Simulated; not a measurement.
# Computed properties of Mg

Mg:
```yaml
crystal:
  lattice:
    - [3.15076, 0.00000, 0.00000]
    - [-1.57538, 2.72864, 0.00000]
    - [0.00000, 0.00000, 5.04753]
  atoms:
    - { symbol: Mg, position: [0.33333, 0.66667, 0.75000] }
    - { symbol: Mg, position: [0.66667, 0.33333, 0.25000] }
```

Space group P6_3/mmc (No. 194), hcp (Mg type); conventional cell a = b = 3.151 Å, c = 5.048 Å, α = β = 90.00°, γ = 120.00°.

Method: the unnamed program at the PBE+D3(BJ) level (PAW). The cell and atoms are relaxed at this level. Other levels are named where they apply.

**Cell and energy**

| Item | Value |
|---|---|
| Volume per atom | 21.70 Å³ |
| Density | 1.86 g/cm³ |

**Electronic structure**

| Property | Result |
|---|---|
| Electronic character | metallic (no gap) |
| Density of states at the Fermi level | 0.39 states/eV per atom (mean over ±0.08 eV) |

**Mechanics**

| Item | Value |
|---|---|
| Bulk modulus (Birch–Murnaghan fit) | 39.8 GPa |
| Pressure derivative B′ | 4.0 |
| Elastic constants (relaxed ions, GPa) | C11 = 68.9, C12 = 27.9, C13 = 22.0, C33 = 79.2, C44 = 21.7 |
| Mechanical stability | stable (all eigenvalues of C positive) |
| Hill bulk and shear moduli | 40.1 and 22.3 GPa |
| Young's modulus | 56.4 GPa |
| Poisson's ratio | 0.27 |
| Debye temperature from the elastic constants | 411 K |

Measured values beside these (the calculation is for a static lattice, so differences also hold thermal and zero-point effects unless the basis says static lattice):

| quantity | measured | PBE+D3(BJ) | basis and source |
|---|---|---|---|
| V (Å³/atom) | 22.65 | 21.70 | static lattice; 0 K; as given in K. Lejaeghere, V. Van Speybroeck, G. Van Oost et al., Critical reviews in solid state and materials sciences (2013), arXiv:1204.2733 |
| B₀ (GPa) | 38.6 | 39.8 | static lattice; 0 K; as given in K. Lejaeghere, V. Van Speybroeck, G. Van Oost et al., Critical reviews in solid state and materials sciences (2013), arXiv:1204.2733 |
| C11 (GPa) | 63.5 | 68.9 | 0 K or low temperature; 0 K; extrapolated to 0 K; zero-point effects included; as given in arXiv:2305.03577 |
| C12 (GPa) | 25.9 | 27.9 | 0 K or low temperature; 0 K; extrapolated to 0 K; zero-point effects included; as given in arXiv:2305.03577 |
| C13 (GPa) | 21.7 | 22.0 | 0 K or low temperature; 0 K; extrapolated to 0 K; zero-point effects included; as given in arXiv:2305.03577 |
| C33 (GPa) | 66.5 | 79.2 | 0 K or low temperature; 0 K; extrapolated to 0 K; zero-point effects included; as given in arXiv:2305.03577 |
| C44 (GPa) | 18.4 | 21.7 | 0 K or low temperature; 0 K; extrapolated to 0 K; zero-point effects included; as given in arXiv:2305.03577 |

The cell was relaxed with PBE+D3(BJ) under the symmetry of its start. The pairwise dispersion correction was not fitted to metals. As this level gives no gap, shear constants depend on the k-mesh and smearing (Fermi–Dirac, 0.1 eV here). Axis ratios of metals converge slowly with the k-mesh, so a and c are less sure than the volume. On the denser mesh and wider smearing of the elastic run this cell carries a stress of 0.5 GPa.

Potentials: the earlier of the program's two PAW sets.
